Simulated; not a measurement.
# BH4 (doublet): PBE, r2SCAN, PBE0, B3LYP, r2SCAN0, wB97M-V over a scan of the distance B1–H4 along a hydrogen transfer, cc-pVTZ, part 2 of 3

Gaussian basis; cc-pVTZ, all electrons in the functionals.

## Step 14: PBE0, 1.412 Å

in.yaml reads:

```yaml
crystal:
  periodic: [false, false, false]
  atoms:
    - {symbol: B, position_ang: [-0.181146, 0.000000, 0.000000]}
    - {symbol: H, position_ang: [-0.777880, 1.033571, 0.000000]}
    - {symbol: H, position_ang: [-0.777880, -1.033571, 0.000000]}
    - {symbol: H, position_ang: [1.230854, 0.000000, 0.000000]}
    - {symbol: H, position_ang: [2.267854, 0.000000, 0.000000]}
basis:
  gaussian: {orbitals: cc-pVTZ}
magnetization: {spin_polarized: true, initial_magnetization: 1}
hamiltonian: {xc: {name: PBE0}}
output: {forces: true, orbitals: {seedname: orbitals}}
```

Started as:

```sh
$ dft run in.yaml --threads 2 --pin off --events-out ev --progress --plain --max-ram 24576MiB --backend cuda --devices 0, --max-vram 18GiB
```

The log of the run (excerpt; [...] marks lines left out):

```text
Functional definition: PBE0
  name "PBE0"
  cite "Adamo & Barone, J. Chem. Phys. 110, 6158 (1999) doi:10.1063/1.478522"
  cite "Perdew, Burke & Ernzerhof, Phys. Rev. Lett. 77, 3865 (1996) doi:10.1103/PhysRevLett.77.3865"
  parent pbe
[...]
452 factors; their error is unknown
[...]
mean field -736.15292205 eV, -27.0531209031 hartree, gradient 4.6e-5 eV, S^2 0.758561; 1 other end points of the search recorded, 0 dependent functions left out
[...]
Atom 1 at    -0.777880     1.033571     0.000000 Å, force     0.181482     0.082740    -0.000000 eV/Å
Atom 2 at    -0.777880    -1.033571     0.000000 Å, force     0.181482    -0.082740    -0.000000 eV/Å
Atom 3 at     1.230854     0.000000     0.000000 Å, force    -0.622326     0.000000    -0.000000 eV/Å
Atom 4 at     2.267854     0.000000     0.000000 Å, force     0.038361    -0.000000     0.000000 eV/Å
Dipole moment:    -0.193575     0.000000    -0.000000 e Å
```

It took 7.5 s on 1 × H100 (card shared with other runs) with 2 threads of AMD EPYC 7R13, shared host; peak host memory 0.78 GiB.

From the report: ⟨S²⟩ of the determinant 0.759 (pure doublet: 0.75).

From 1.194 Å: +2.5 kcal/mol.

## Step 15: PBE0, 1.558 Å

in.yaml reads:

```yaml
crystal:
  periodic: [false, false, false]
  atoms:
    - {symbol: B, position_ang: [-0.191061, 0.000000, 0.000000]}
    - {symbol: H, position_ang: [-0.787794, 1.033571, 0.000000]}
    - {symbol: H, position_ang: [-0.787794, -1.033571, 0.000000]}
    - {symbol: H, position_ang: [1.366939, 0.000000, 0.000000]}
    - {symbol: H, position_ang: [2.257939, 0.000000, 0.000000]}
basis:
  gaussian: {orbitals: cc-pVTZ}
magnetization: {spin_polarized: true, initial_magnetization: 1}
hamiltonian: {xc: {name: PBE0}}
output: {forces: true, orbitals: {seedname: orbitals}}
```

The command is unchanged.

The log of the run (excerpt; [...] marks lines left out):

```text
Functional definition: PBE0
  name "PBE0"
  cite "Adamo & Barone, J. Chem. Phys. 110, 6158 (1999) doi:10.1063/1.478522"
  cite "Perdew, Burke & Ernzerhof, Phys. Rev. Lett. 77, 3865 (1996) doi:10.1103/PhysRevLett.77.3865"
  parent pbe
[...]
452 factors; their error is unknown
[...]
mean field -736.11708463 eV, -27.0518039022 hartree, gradient 6.8e-6 eV, S^2 0.758703; 1 other end points of the search recorded, 0 dependent functions left out
[...]
Atom 1 at    -0.787794     1.033571     0.000000 Å, force     0.209265     0.129003     0.000000 eV/Å
Atom 2 at    -0.787794    -1.033571     0.000000 Å, force     0.209265    -0.129003     0.000000 eV/Å
Atom 3 at     1.366939     0.000000     0.000000 Å, force     0.059649     0.000000     0.000000 eV/Å
Atom 4 at     2.257939     0.000000     0.000000 Å, force    -0.033465     0.000000    -0.000000 eV/Å
Dipole moment:    -0.164773    -0.000000    -0.000000 e Å
```

It took 2.7 s on 1 × H100 (card shared with other runs) with 2 threads of AMD EPYC 7R13, shared host; peak host memory 0.78 GiB.

From the report: ⟨S²⟩ of the determinant 0.759 (pure doublet: 0.75).

From 1.194 Å: +3.3 kcal/mol.

## Step 16: PBE0, 1.704 Å

in.yaml reads:

```yaml
crystal:
  periodic: [false, false, false]
  atoms:
    - {symbol: B, position_ang: [-0.200976, 0.000000, 0.000000]}
    - {symbol: H, position_ang: [-0.797709, 1.033571, 0.000000]}
    - {symbol: H, position_ang: [-0.797709, -1.033571, 0.000000]}
    - {symbol: H, position_ang: [1.503024, 0.000000, 0.000000]}
    - {symbol: H, position_ang: [2.248024, 0.000000, 0.000000]}
basis:
  gaussian: {orbitals: cc-pVTZ}
magnetization: {spin_polarized: true, initial_magnetization: 1}
hamiltonian: {xc: {name: PBE0}}
output: {orbitals: {seedname: orbitals}}
```

Same command.

The log of the run (excerpt; [...] marks lines left out):

```text
Functional definition: PBE0
  name "PBE0"
  cite "Adamo & Barone, J. Chem. Phys. 110, 6158 (1999) doi:10.1063/1.478522"
  cite "Perdew, Burke & Ernzerhof, Phys. Rev. Lett. 77, 3865 (1996) doi:10.1103/PhysRevLett.77.3865"
  parent pbe
[...]
452 factors; their error is unknown
[...]
mean field -736.06983567 eV, -27.0500675348 hartree, gradient 1.9e-5 eV, S^2 0.755242; 1 other end points of the search recorded, 0 dependent functions left out
reference -736.06986287 eV, -27.0500685343 hartree; 5, 4 occupied and 81, 82 virtual orbitals, 452 factors
Total energy: -736.06986287 eV, -27.0500685343 hartree
```

Wall time 2.5 s (1 × H100 (card shared with other runs) with 2 threads of AMD EPYC 7R13, shared host); peak host memory 0.77 GiB.

From the report: ⟨S²⟩ of the determinant 0.755 (pure doublet: 0.75).

From 1.194 Å: +4.4 kcal/mol.

## Step 17: B3LYP, 1.194 Å

in.yaml reads:

```yaml
crystal:
  periodic: [false, false, false]
  atoms:
    - {symbol: B, position_ang: [-0.166306, 0.000000, 0.000000]}
    - {symbol: H, position_ang: [-0.763040, 1.033571, 0.000000]}
    - {symbol: H, position_ang: [-0.763040, -1.033571, 0.000000]}
    - {symbol: H, position_ang: [1.027159, 0.000000, 0.000000]}
    - {symbol: H, position_ang: [2.282694, 0.000000, 0.000000]}
basis:
  gaussian: {orbitals: cc-pVTZ}
magnetization: {spin_polarized: true, initial_magnetization: 1}
hamiltonian: {xc: {name: B3LYP}}
```

The command is unchanged.

The log of the run (excerpt; [...] marks lines left out):

```text
Functional definition: B3LYP
  name "B3LYP"
  cite "Stephens, Devlin, Chabalowski & Frisch, J. Phys. Chem. 98, 11623 (1994) doi:10.1021/j100096a001"
  cite "Becke, Phys. Rev. A 38, 3098 (1988) doi:10.1103/PhysRevA.38.3098"
  cite "Lee, Yang & Parr, Phys. Rev. B 37, 785 (1988) doi:10.1103/PhysRevB.37.785"
  cite "Vosko, Wilk & Nusair, Can. J. Phys. 58, 1200 (1980) doi:10.1139/p80-159"
[...]
452 factors; their error is unknown
[...]
mean field -737.92716146 eV, -27.1183229987 hartree, gradient 3.8e-5 eV, S^2 0.753105; 0 other end points of the search recorded, 0 dependent functions left out
reference -737.92736732 eV, -27.1183305637 hartree; 5, 4 occupied and 81, 82 virtual orbitals, 452 factors
Total energy: -737.92736732 eV, -27.1183305637 hartree
```

Wall time 3.4 s (1 × H100 (card shared with other runs) with 2 threads of AMD EPYC 7R13, shared host); peak host memory 0.77 GiB.

From the report: ⟨S²⟩ of the determinant 0.753 (pure doublet: 0.75).

## Step 18: B3LYP, 1.266 Å

in.yaml reads:

```yaml
crystal:
  periodic: [false, false, false]
  atoms:
    - {symbol: B, position_ang: [-0.171232, 0.000000, 0.000000]}
    - {symbol: H, position_ang: [-0.767965, 1.033571, 0.000000]}
    - {symbol: H, position_ang: [-0.767965, -1.033571, 0.000000]}
    - {symbol: H, position_ang: [1.094768, 0.000000, 0.000000]}
    - {symbol: H, position_ang: [2.277768, 0.000000, 0.000000]}
basis:
  gaussian: {orbitals: cc-pVTZ}
magnetization: {spin_polarized: true, initial_magnetization: 1}
hamiltonian: {xc: {name: B3LYP}}
```

Same command.

The log of the run (excerpt; [...] marks lines left out):

```text
Functional definition: B3LYP
  name "B3LYP"
  cite "Stephens, Devlin, Chabalowski & Frisch, J. Phys. Chem. 98, 11623 (1994) doi:10.1021/j100096a001"
  cite "Becke, Phys. Rev. A 38, 3098 (1988) doi:10.1103/PhysRevA.38.3098"
  cite "Lee, Yang & Parr, Phys. Rev. B 37, 785 (1988) doi:10.1103/PhysRevB.37.785"
  cite "Vosko, Wilk & Nusair, Can. J. Phys. 58, 1200 (1980) doi:10.1139/p80-159"
[...]
452 factors; their error is unknown
[...]
mean field -737.92024607 eV, -27.1180688629 hartree, gradient 1.5e-5 eV, S^2 0.754219; 0 other end points of the search recorded, 0 dependent functions left out
reference -737.92045243 eV, -27.1180764462 hartree; 5, 4 occupied and 81, 82 virtual orbitals, 452 factors
Total energy: -737.92045243 eV, -27.1180764462 hartree
```

Run time: 6.5 s. Hardware: 1 × H100 (card shared with other runs) with 2 threads of AMD EPYC 7R13, shared host; peak host memory 0.78 GiB.

From the report: ⟨S²⟩ of the determinant 0.754 (pure doublet: 0.75).

From 1.194 Å: +0.2 kcal/mol.

## Step 19: B3LYP, 1.412 Å

in.yaml reads:

```yaml
crystal:
  periodic: [false, false, false]
  atoms:
    - {symbol: B, position_ang: [-0.181146, 0.000000, 0.000000]}
    - {symbol: H, position_ang: [-0.777880, 1.033571, 0.000000]}
    - {symbol: H, position_ang: [-0.777880, -1.033571, 0.000000]}
    - {symbol: H, position_ang: [1.230854, 0.000000, 0.000000]}
    - {symbol: H, position_ang: [2.267854, 0.000000, 0.000000]}
basis:
  gaussian: {orbitals: cc-pVTZ}
magnetization: {spin_polarized: true, initial_magnetization: 1}
hamiltonian: {xc: {name: B3LYP}}
```

Same command.

The log of the run (excerpt; [...] marks lines left out):

```text
Functional definition: B3LYP
  name "B3LYP"
  cite "Stephens, Devlin, Chabalowski & Frisch, J. Phys. Chem. 98, 11623 (1994) doi:10.1021/j100096a001"
  cite "Becke, Phys. Rev. A 38, 3098 (1988) doi:10.1103/PhysRevA.38.3098"
  cite "Lee, Yang & Parr, Phys. Rev. B 37, 785 (1988) doi:10.1103/PhysRevB.37.785"
  cite "Vosko, Wilk & Nusair, Can. J. Phys. 58, 1200 (1980) doi:10.1139/p80-159"
[...]
452 factors; their error is unknown
[...]
mean field -737.81993663 eV, -27.1143825587 hartree, gradient 2.0e-5 eV, S^2 0.756803; 1 other end points of the search recorded, 0 dependent functions left out
reference -737.82014259 eV, -27.1143901276 hartree; 5, 4 occupied and 81, 82 virtual orbitals, 452 factors
Total energy: -737.82014259 eV, -27.1143901276 hartree
```

Run time: 7 s. Hardware: 1 × H100 (card shared with other runs) with 2 threads of AMD EPYC 7R13, shared host; peak host memory 0.77 GiB.

From the report: ⟨S²⟩ of the determinant 0.757 (pure doublet: 0.75).

From 1.194 Å: +2.5 kcal/mol.

## Step 20: B3LYP, 1.558 Å

in.yaml reads:

```yaml
crystal:
  periodic: [false, false, false]
  atoms:
    - {symbol: B, position_ang: [-0.191061, 0.000000, 0.000000]}
    - {symbol: H, position_ang: [-0.787794, 1.033571, 0.000000]}
    - {symbol: H, position_ang: [-0.787794, -1.033571, 0.000000]}
    - {symbol: H, position_ang: [1.366939, 0.000000, 0.000000]}
    - {symbol: H, position_ang: [2.257939, 0.000000, 0.000000]}
basis:
  gaussian: {orbitals: cc-pVTZ}
magnetization: {spin_polarized: true, initial_magnetization: 1}
hamiltonian: {xc: {name: B3LYP}}
```

The command is unchanged.

The log of the run (excerpt; [...] marks lines left out):

```text
Functional definition: B3LYP
  name "B3LYP"
  cite "Stephens, Devlin, Chabalowski & Frisch, J. Phys. Chem. 98, 11623 (1994) doi:10.1021/j100096a001"
  cite "Becke, Phys. Rev. A 38, 3098 (1988) doi:10.1103/PhysRevA.38.3098"
  cite "Lee, Yang & Parr, Phys. Rev. B 37, 785 (1988) doi:10.1103/PhysRevB.37.785"
  cite "Vosko, Wilk & Nusair, Can. J. Phys. 58, 1200 (1980) doi:10.1139/p80-159"
[...]
452 factors; their error is unknown
[...]
mean field -737.79270294 eV, -27.1133817392 hartree, gradient 2.7e-5 eV, S^2 0.756895; 1 other end points of the search recorded, 0 dependent functions left out
reference -737.79290781 eV, -27.1133892679 hartree; 5, 4 occupied and 81, 82 virtual orbitals, 452 factors
Total energy: -737.79290781 eV, -27.1133892679 hartree
```

Wall time 2.4 s (1 × H100 (card shared with other runs) with 2 threads of AMD EPYC 7R13, shared host); peak host memory 0.77 GiB.

From the report: ⟨S²⟩ of the determinant 0.757 (pure doublet: 0.75).

From 1.194 Å: +3.1 kcal/mol.

## Step 21: B3LYP, 1.704 Å

in.yaml reads:

```yaml
crystal:
  periodic: [false, false, false]
  atoms:
    - {symbol: B, position_ang: [-0.200976, 0.000000, 0.000000]}
    - {symbol: H, position_ang: [-0.797709, 1.033571, 0.000000]}
    - {symbol: H, position_ang: [-0.797709, -1.033571, 0.000000]}
    - {symbol: H, position_ang: [1.503024, 0.000000, 0.000000]}
    - {symbol: H, position_ang: [2.248024, 0.000000, 0.000000]}
basis:
  gaussian: {orbitals: cc-pVTZ}
magnetization: {spin_polarized: true, initial_magnetization: 1}
hamiltonian: {xc: {name: B3LYP}}
```

The command is unchanged.

The log of the run (excerpt; [...] marks lines left out):

```text
Functional definition: B3LYP
  name "B3LYP"
  cite "Stephens, Devlin, Chabalowski & Frisch, J. Phys. Chem. 98, 11623 (1994) doi:10.1021/j100096a001"
  cite "Becke, Phys. Rev. A 38, 3098 (1988) doi:10.1103/PhysRevA.38.3098"
  cite "Lee, Yang & Parr, Phys. Rev. B 37, 785 (1988) doi:10.1103/PhysRevB.37.785"
  cite "Vosko, Wilk & Nusair, Can. J. Phys. 58, 1200 (1980) doi:10.1139/p80-159"
[...]
452 factors; their error is unknown
[...]
mean field -737.76038735 eV, -27.1121941631 hartree, gradient 1.8e-5 eV, S^2 0.754233; 1 other end points of the search recorded, 0 dependent functions left out
reference -737.76059806 eV, -27.1122019067 hartree; 5, 4 occupied and 81, 82 virtual orbitals, 452 factors
Total energy: -737.76059806 eV, -27.1122019067 hartree
```

Run time: 5.5 s. Hardware: 1 × H100 (card shared with other runs) with 2 threads of AMD EPYC 7R13, shared host; peak host memory 0.77 GiB.

From the report: ⟨S²⟩ of the determinant 0.754 (pure doublet: 0.75).

From 1.194 Å: +3.8 kcal/mol.

## Step 22: r2SCAN0, 1.194 Å

in.yaml reads:

```yaml
crystal:
  periodic: [false, false, false]
  atoms:
    - {symbol: B, position_ang: [-0.166306, 0.000000, 0.000000]}
    - {symbol: H, position_ang: [-0.763040, 1.033571, 0.000000]}
    - {symbol: H, position_ang: [-0.763040, -1.033571, 0.000000]}
    - {symbol: H, position_ang: [1.027159, 0.000000, 0.000000]}
    - {symbol: H, position_ang: [2.282694, 0.000000, 0.000000]}
basis:
  gaussian: {orbitals: cc-pVTZ}
magnetization: {spin_polarized: true, initial_magnetization: 1}
hamiltonian: {xc: {name: r2SCAN0}}
```

The command is unchanged.

The log of the run (excerpt; [...] marks lines left out):

```text
Functional definition: r2SCAN0
  name "r2SCAN0"
  cite "Bursch, Neugebauer, Ehlert & Grimme, J. Chem. Phys. 156, 134105 (2022) doi:10.1063/5.0086040"
  cite "Furness, Kaplan, Ning, Perdew & Sun, J. Phys. Chem. Lett. 11, 8208 (2020) doi:10.1021/acs.jpclett.0c02405"
  cite "Furness, Kaplan, Ning, Perdew & Sun, J. Phys. Chem. Lett. 11, 9248 (2020) doi:10.1021/acs.jpclett.0c03077"
  parent r2scan
[...]
452 factors; their error is unknown
[...]
mean field -736.91365151 eV, -27.0810771950 hartree, gradient 4.8e-5 eV, S^2 0.755112; 0 other end points of the search recorded, 0 dependent functions left out
reference -736.91366146 eV, -27.0810775608 hartree; 5, 4 occupied and 81, 82 virtual orbitals, 452 factors
Total energy: -736.91366146 eV, -27.0810775608 hartree
```

It took 7.5 s on 1 × H100 (card shared with other runs) with 2 threads of AMD EPYC 7R13, shared host; peak host memory 0.77 GiB.

From the report: ⟨S²⟩ of the determinant 0.755 (pure doublet: 0.75).

## Step 23: r2SCAN0, 1.266 Å

in.yaml reads:

```yaml
crystal:
  periodic: [false, false, false]
  atoms:
    - {symbol: B, position_ang: [-0.171232, 0.000000, 0.000000]}
    - {symbol: H, position_ang: [-0.767965, 1.033571, 0.000000]}
    - {symbol: H, position_ang: [-0.767965, -1.033571, 0.000000]}
    - {symbol: H, position_ang: [1.094768, 0.000000, 0.000000]}
    - {symbol: H, position_ang: [2.277768, 0.000000, 0.000000]}
basis:
  gaussian: {orbitals: cc-pVTZ}
magnetization: {spin_polarized: true, initial_magnetization: 1}
hamiltonian: {xc: {name: r2SCAN0}}
```

Same command.

The log of the run (excerpt; [...] marks lines left out):

```text
Functional definition: r2SCAN0
  name "r2SCAN0"
  cite "Bursch, Neugebauer, Ehlert & Grimme, J. Chem. Phys. 156, 134105 (2022) doi:10.1063/5.0086040"
  cite "Furness, Kaplan, Ning, Perdew & Sun, J. Phys. Chem. Lett. 11, 8208 (2020) doi:10.1021/acs.jpclett.0c02405"
  cite "Furness, Kaplan, Ning, Perdew & Sun, J. Phys. Chem. Lett. 11, 9248 (2020) doi:10.1021/acs.jpclett.0c03077"
  parent r2scan
[...]
452 factors; their error is unknown
[...]
mean field -736.89884765 eV, -27.0805331632 hartree, gradient 6.3e-5 eV, S^2 0.757292; 0 other end points of the search recorded, 0 dependent functions left out
reference -736.89885759 eV, -27.0805335284 hartree; 5, 4 occupied and 81, 82 virtual orbitals, 452 factors
Total energy: -736.89885759 eV, -27.0805335284 hartree
```

Run time: 6 s. Hardware: 1 × H100 (card shared with other runs) with 2 threads of AMD EPYC 7R13, shared host; peak host memory 0.78 GiB.

From the report: ⟨S²⟩ of the determinant 0.757 (pure doublet: 0.75).

From 1.194 Å: +0.3 kcal/mol.

## Step 24: r2SCAN0, 1.412 Å

in.yaml reads:

```yaml
crystal:
  periodic: [false, false, false]
  atoms:
    - {symbol: B, position_ang: [-0.181146, 0.000000, 0.000000]}
    - {symbol: H, position_ang: [-0.777880, 1.033571, 0.000000]}
    - {symbol: H, position_ang: [-0.777880, -1.033571, 0.000000]}
    - {symbol: H, position_ang: [1.230854, 0.000000, 0.000000]}
    - {symbol: H, position_ang: [2.267854, 0.000000, 0.000000]}
basis:
  gaussian: {orbitals: cc-pVTZ}
magnetization: {spin_polarized: true, initial_magnetization: 1}
hamiltonian: {xc: {name: r2SCAN0}}
```

Launched as before.

The log of the run (excerpt; [...] marks lines left out):

```text
Functional definition: r2SCAN0
  name "r2SCAN0"
  cite "Bursch, Neugebauer, Ehlert & Grimme, J. Chem. Phys. 156, 134105 (2022) doi:10.1063/5.0086040"
  cite "Furness, Kaplan, Ning, Perdew & Sun, J. Phys. Chem. Lett. 11, 8208 (2020) doi:10.1021/acs.jpclett.0c02405"
  cite "Furness, Kaplan, Ning, Perdew & Sun, J. Phys. Chem. Lett. 11, 9248 (2020) doi:10.1021/acs.jpclett.0c03077"
  parent r2scan
[...]
452 factors; their error is unknown
[...]
mean field -736.77274817 eV, -27.0758990929 hartree, gradient 1.3e-5 eV, S^2 0.762926; 1 other end points of the search recorded, 0 dependent functions left out
reference -736.77275817 eV, -27.0758994603 hartree; 5, 4 occupied and 81, 82 virtual orbitals, 452 factors
Total energy: -736.77275817 eV, -27.0758994603 hartree
```

It took 4.2 s on 1 × H100 (card shared with other runs) with 2 threads of AMD EPYC 7R13, shared host; peak host memory 0.78 GiB.

From the report: ⟨S²⟩ of the determinant 0.763 (pure doublet: 0.75).

From 1.194 Å: +3.2 kcal/mol.

## Step 25: r2SCAN0, 1.558 Å

in.yaml reads:

```yaml
crystal:
  periodic: [false, false, false]
  atoms:
    - {symbol: B, position_ang: [-0.191061, 0.000000, 0.000000]}
    - {symbol: H, position_ang: [-0.787794, 1.033571, 0.000000]}
    - {symbol: H, position_ang: [-0.787794, -1.033571, 0.000000]}
    - {symbol: H, position_ang: [1.366939, 0.000000, 0.000000]}
    - {symbol: H, position_ang: [2.257939, 0.000000, 0.000000]}
basis:
  gaussian: {orbitals: cc-pVTZ}
magnetization: {spin_polarized: true, initial_magnetization: 1}
hamiltonian: {xc: {name: r2SCAN0}}
```

The command is unchanged.

The log of the run (excerpt; [...] marks lines left out):

```text
Functional definition: r2SCAN0
  name "r2SCAN0"
  cite "Bursch, Neugebauer, Ehlert & Grimme, J. Chem. Phys. 156, 134105 (2022) doi:10.1063/5.0086040"
  cite "Furness, Kaplan, Ning, Perdew & Sun, J. Phys. Chem. Lett. 11, 8208 (2020) doi:10.1021/acs.jpclett.0c02405"
  cite "Furness, Kaplan, Ning, Perdew & Sun, J. Phys. Chem. Lett. 11, 9248 (2020) doi:10.1021/acs.jpclett.0c03077"
  parent r2scan
[...]
452 factors; their error is unknown
[...]
mean field -736.73844986 eV, -27.0746386531 hartree, gradient 1.8e-5 eV, S^2 0.763744; 1 other end points of the search recorded, 0 dependent functions left out
reference -736.73845993 eV, -27.0746390233 hartree; 5, 4 occupied and 81, 82 virtual orbitals, 452 factors
Total energy: -736.73845993 eV, -27.0746390233 hartree
```

Run time: 6 s. Hardware: 1 × H100 (card shared with other runs) with 2 threads of AMD EPYC 7R13, shared host; peak host memory 0.79 GiB.

From the report: ⟨S²⟩ of the determinant 0.764 (pure doublet: 0.75).

From 1.194 Å: +4.0 kcal/mol.

## Step 26: r2SCAN0, 1.704 Å

in.yaml reads:

```yaml
crystal:
  periodic: [false, false, false]
  atoms:
    - {symbol: B, position_ang: [-0.200976, 0.000000, 0.000000]}
    - {symbol: H, position_ang: [-0.797709, 1.033571, 0.000000]}
    - {symbol: H, position_ang: [-0.797709, -1.033571, 0.000000]}
    - {symbol: H, position_ang: [1.503024, 0.000000, 0.000000]}
    - {symbol: H, position_ang: [2.248024, 0.000000, 0.000000]}
basis:
  gaussian: {orbitals: cc-pVTZ}
magnetization: {spin_polarized: true, initial_magnetization: 1}
hamiltonian: {xc: {name: r2SCAN0}}
```

The command is unchanged.

The log of the run (excerpt; [...] marks lines left out):

```text
Functional definition: r2SCAN0
  name "r2SCAN0"
  cite "Bursch, Neugebauer, Ehlert & Grimme, J. Chem. Phys. 156, 134105 (2022) doi:10.1063/5.0086040"
  cite "Furness, Kaplan, Ning, Perdew & Sun, J. Phys. Chem. Lett. 11, 8208 (2020) doi:10.1021/acs.jpclett.0c02405"
  cite "Furness, Kaplan, Ning, Perdew & Sun, J. Phys. Chem. Lett. 11, 9248 (2020) doi:10.1021/acs.jpclett.0c03077"
  parent r2scan
[...]
452 factors; their error is unknown
[...]
mean field -736.72495782 eV, -27.0741428299 hartree, gradient 2.2e-5 eV, S^2 0.758552; 1 other end points of the search recorded, 0 dependent functions left out
reference -736.72496776 eV, -27.0741431951 hartree; 5, 4 occupied and 81, 82 virtual orbitals, 452 factors
Total energy: -736.72496776 eV, -27.0741431951 hartree
```

Wall time 3.5 s (1 × H100 (card shared with other runs) with 2 threads of AMD EPYC 7R13, shared host); peak host memory 0.78 GiB.

From the report: ⟨S²⟩ of the determinant 0.759 (pure doublet: 0.75).

From 1.194 Å: +4.4 kcal/mol.

[end of part 2 of 3]
